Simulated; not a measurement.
Results of PBE (plane waves, PAW) for chalcopyrite AgGaS2.

Run with plane-wave cutoff 520 eV, 8×8×8 k mesh, Fermi–Dirac smearing 0.01 eV, no spin polarisation, scalar-relativistic PAW data made under PBE.

Results at a series of volumes:

```json
[
 {"V (Å³/atom)": "21.250", "E − E_lowest (meV/atom)": "7.22"},
 {"V (Å³/atom)": "21.693", "E − E_lowest (meV/atom)": "1.73"},
 {"V (Å³/atom)": "22.135", "E − E_lowest (meV/atom)": "0.00"},
 {"V (Å³/atom)": "22.578", "E − E_lowest (meV/atom)": "1.62"},
 {"V (Å³/atom)": "23.021", "E − E_lowest (meV/atom)": "6.21"}
]
```

Question: What bulk modulus B0 and pressure derivative B′ does a third-order Birch–Murnaghan fit give?

Answer: V0 = 22.134 Å³/atom, B0 = 60.5 GPa, B′ = 4.9 (fit to the energies at full precision).

Shape and atoms are relaxed at each volume.

Measured, for comparison: bulk modulus 67 GPa (temperature not stated, not corrected to a static lattice, our sources range from 60.0 to 72.2; as tabulated in Toher et al. (2017), arXiv:1611.05714). Computed (rounded) less measured: bulk modulus not scored (sources differ).

Note: the bulk modulus comes from volumes at which shape and atoms were relaxed.

Computed values are for the static lattice.
